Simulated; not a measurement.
In LDA in a plane-wave PAW code, SrTe in the rock salt structure (Fm-3m) relaxes to a = 6.526 Å. Sr has 6 nearest neighbours from 3.26 Å (octahedral); Te has 6 nearest neighbours from 3.26 Å (octahedral). Against the elements it lies at -172 kJ/mol of atoms, with no fitted shifts.

The Kohn–Sham gap is 1.44 eV (indirect). The valence maximum lies at Γ and the conduction minimum at X (3 equivalent valleys). The electron mass is 0.23, 0.23, 1.3 mₑ (principal values).

The bulk modulus is 39.3 GPa.

Measured, for comparison: a (Å) 6.659 [temperature not stated; as given in S. C. Rakesh Roshan, N. Yedukondalu, Rajmohan Muthaiah et al., ACS Applied Energy Materials (2021), arXiv:2110.13857] against 6.526; B₀ (GPa) 39.5 [temperature not stated; as given in S. C. Rakesh Roshan, N. Yedukondalu, Rajmohan Muthaiah et al., ACS Applied Energy Materials (2021), arXiv:2110.13857] against 39.3. The calculation is for a static lattice.

The cell was relaxed with LDA under the symmetry of its start. The references are the lowest solids computed at this level, not always the standard phases. Spin–orbit coupling is left out wherever it is not named.

Potentials: the later of the program's two PAW sets.
